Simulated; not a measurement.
# C₃H₆Cl₂: inputs that go wrong

Aim: try 2 inputs for C₃H₆Cl₂ as typed, read how each ends, and find what has to change.

The runs use an electronic-structure code, Gaussian basis; the settings change from run to run.

## (1) The molecule

The structure was relaxed beforehand with PBE0-D4 in a triple-zeta def2 set.

SMILES `CCC(Cl)Cl`, 11 atoms, charge 0, spin multiplicity 1.

Atoms are counted from 1 here; the program's logs count them from 0.

Bond lengths: C1–C2 1.516 Å, C1–H6 1.091 Å, C1–H7 1.091 Å, C1–H8 1.091 Å, C2–C3 1.513 Å, C2–H9 1.095 Å, C2–H10 1.095 Å, C3–Cl4 1.779 Å, C3–Cl5 1.779 Å, C3–H11 1.087 Å. Angles: C2–C1–H6 111.2°, C2–C1–H7 111.2°, C2–C1–H8 110.0°, H6–C1–H7 108.2°, H6–C1–H8 108.1°, H7–C1–H8 108.1°, C1–C2–C3 115.4°, C1–C2–H9 110.4°, C1–C2–H10 110.4°, C3–C2–H9 106.6°, C3–C2–H10 106.6°, H9–C2–H10 107.0°, C2–C3–Cl4 111.7°, C2–C3–Cl5 111.7°, C2–C3–H11 111.4°, Cl4–C3–Cl5 110.3°, Cl4–C3–H11 105.7°, Cl5–C3–H11 105.7°.

## (2) Input 1

in.yaml reads:

```yaml
crystal:
  periodic: [false, false, false]
  atoms:
    - {symbol: C, position_ang: [-0.556263, 0.181778, -0.702627]}
    - {symbol: C, position_ang: [0.035030, -0.449163, -0.087904]}
    - {symbol: C, position_ang: [0.525460, 0.027760, 0.717444]}
    - {symbol: Cl, position_ang: [-0.286377, 0.463101, 1.297298]}
    - {symbol: Cl, position_ang: [1.332761, 0.891950, 0.317213]}
    - {symbol: H, position_ang: [-0.113337, 0.729371, -0.878217]}
    - {symbol: H, position_ang: [-1.112640, 0.442512, -0.257379]}
    - {symbol: H, position_ang: [-0.880209, -0.193935, -1.261168]}
    - {symbol: H, position_ang: [0.580535, -0.791891, -0.502775]}
    - {symbol: H, position_ang: [-0.395624, -0.860545, 0.187286]}
    - {symbol: H, position_ang: [0.935263, -0.460655, 0.966131]}
basis:
  gaussian: {orbitals: cc-pVDZ}
total_charge: 1
magnetization: {spin_polarized: true, initial_magnetization: 1}
hamiltonian: {xc: {name: B2PLYP}}
```

Run with:

```bash
$ dft run in.yaml --threads 4 --pin off --events-out ev --progress --plain --max-ram 10444MiB
```

The log of the run:

```text
Functional definition: B2PLYP
  name "B2PLYP"
  cite "Grimme, J. Chem. Phys. 124, 034108 (2006) doi:10.1063/1.2148954"
  cite "Becke, Phys. Rev. A 38, 3098 (1988) doi:10.1103/PhysRevA.38.3098"
  cite "Lee, Yang & Parr, Phys. Rev. B 37, 785 (1988) doi:10.1103/PhysRevB.37.785"
  parameter a = 0.53
  parameter c = 0.27
  exchange = (1 - a)*b88_x + a*exact_x
  correlation = (1 - c)*lyp_c + c*(mp2_os + mp2_ss)
1039 factors; integrals over basis functions are off by at most 6.1e-4 eV
mean field evaluation 1: about -28109.4217 eV, gradient 9.1e1 eV
mean field evaluation 2: about -28109.4268 eV, gradient 9.1e1 eV
mean field evaluation 4: about -28138.2136 eV, gradient 1.4e1 eV
mean field evaluation 8: about -28139.1395 eV, gradient 4.6e-1 eV
mean field evaluation 16: about -28139.1844 eV, gradient 3.0e-2 eV
mean field evaluation 32: about -28139.1847 eV, gradient 7.1e-6 eV
mean field -28139.18466229 eV, -1034.0959629148 hartree, gradient 7.1e-6 eV, S^2 0.754959; 2 other end points of the search recorded, 0 dependent functions left out
13 core orbitals not correlated: weight in the atoms' cores, before any rotation towards them, 1.000 or more for the frozen orbitals, at most 0.000 for the correlated occupied ones
reference -28139.18478499 eV, -1034.0959674240 hartree; 16, 15 occupied and 79, 80 virtual orbitals, 1039 factors
second order -22.21443084 eV of doubles, -0.00000000 eV of singles
Total energy: -28145.18268132 eV, -1034.3163860485 hartree
```

It took 4.3 s on 4 threads of Arm Neoverse V1, shared host; peak memory 0.54 GiB.

What is wrong: The run converged, but a converged run isn't a right one. The geometry is squeezed well below its size. The shortest distance is 0.66 Å (C2–H10), against 1.09 Å in the relaxed molecule. It also asks for charge 1 and multiplicity 2, another species or state than the molecule above. Its energy is no property of the relaxed molecule. Fix: use the relaxed coordinates, and set charge and spin to those of the species named.

## (3) Input 2

in.yaml reads:

```yaml
crystal:
  periodic: [false, false, false]
  atoms:
    - {symbol: C, position_ang: [-0.794662, 0.259683, -1.003753]}
    - {symbol: C, position_ang: [0.050043, -0.641661, -0.125576]}
    - {symbol: C, position_ang: [0.750658, 0.046267, 1.024920]}
    - {symbol: Cl, position_ang: [-0.409110, 0.771835, 2.162164]}
    - {symbol: Cl, position_ang: [1.903945, 1.274215, 0.453161]}
    - {symbol: H, position_ang: [-0.188896, 1.041959, -1.463695]}
    - {symbol: H, position_ang: [-1.589485, 0.737519, -0.428964]}
    - {symbol: H, position_ang: [-1.257441, -0.323224, -1.801669]}
    - {symbol: H, position_ang: [0.829336, -1.131273, -0.718250]}
    - {symbol: H, position_ang: [-0.565178, -1.434242, 0.312144]}
    - {symbol: H, position_ang: [1.336090, -0.658079, 1.610219]}
basis:
  gaussian: {orbitals: def2-TZVP}
magnetization: {spin_polarized: true, initial_magnetization: 6}
hamiltonian: {xc: {name: CAM-B3LYP}, dispersion: d3bj, pseudopotentials: {relativity: scalar}}
```

The command is unchanged.

The log of the run:

```text
Functional definition: CAM-B3LYP
  name "CAM-B3LYP"
  cite "Yanai, Tew & Handy, Chem. Phys. Lett. 393, 51 (2004) doi:10.1016/j.cplett.2004.06.011"
  cite "Iikura, Tsuneda, Yanai & Hirao, J. Chem. Phys. 115, 3540 (2001) doi:10.1063/1.1383587"
  cite "Becke, Phys. Rev. A 38, 3098 (1988) doi:10.1103/PhysRevA.38.3098"
  cite "Lee, Yang & Parr, Phys. Rev. B 37, 785 (1988) doi:10.1103/PhysRevB.37.785"
  cite "Vosko, Wilk & Nusair, Can. J. Phys. 58, 1200 (1980) doi:10.1139/p80-159"
  parameter alpha = 0.19
  parameter beta = 0.46
  parameter omega = 0.33/bohr
  parameter ac = 0.81
  # Exact exchange under (alpha + beta erf(omega r))/r, Becke's under what is left of 1/r.
  exchange = (1 - alpha - beta)*b88_x + beta*b88_x_sr(omega) + alpha*exact_x + beta*exact_x_lr(omega)
  correlation = (1 - ac)*vwn5_c + ac*lyp_c
1330 factors; their error is unknown
332 factors; integrals over basis functions are off by at most 1.1e-5 eV
mean field evaluation 1: about -28286.1730 eV, gradient 5.4e1 eV
mean field evaluation 2: about -28225.7636 eV, gradient 1.1e2 eV
mean field evaluation 4: about -28300.8153 eV, gradient 9.1e0 eV
mean field evaluation 8: about -28301.3348 eV, gradient 4.7e-1 eV
mean field evaluation 16: about -28301.4022 eV, gradient 3.5e-2 eV
mean field evaluation 32: about -28301.8409 eV, gradient 2.3e-2 eV
mean field -28301.84095423 eV, -1040.0734713911 hartree, gradient 4.4e-6 eV, S^2 12.011583; 6 other end points of the search recorded, 0 dependent functions left out
reference -28301.84108528 eV, -1040.0734762071 hartree; 32, 26 occupied and 171, 177 virtual orbitals, 1330 factors
Total energy: -28302.06348167 eV, -1040.0816491236 hartree
Relativity: scalar
```

Wall time 25 s (4 threads of Arm Neoverse V1, shared host); peak memory 1.1 GiB.

What is wrong: It ended without an error, which proves nothing about the input. The spin is set far too high for this molecule. It asks for 6 unpaired electrons; the ground state has 0. Its energy belongs to an excited spin state, not the ground state. Fix: set initial_magnetization back to that of the ground state.

## (4) How the tries ended

| input | level | ended | cause | time |
| --- | --- | --- | --- | --- |
| 1 | B2PLYP/cc-pVDZ | converged | the geometry is squeezed well below its size | 4.3 s |
| 2 | CAM-B3LYP/def2-TZVP | converged | the spin is set far too high for this molecule | 25 s |

In words: 2 converged. The dangerous case is the input that converges on a wrong geometry, charge, spin, basis or grid: often only a look at the input shows it.
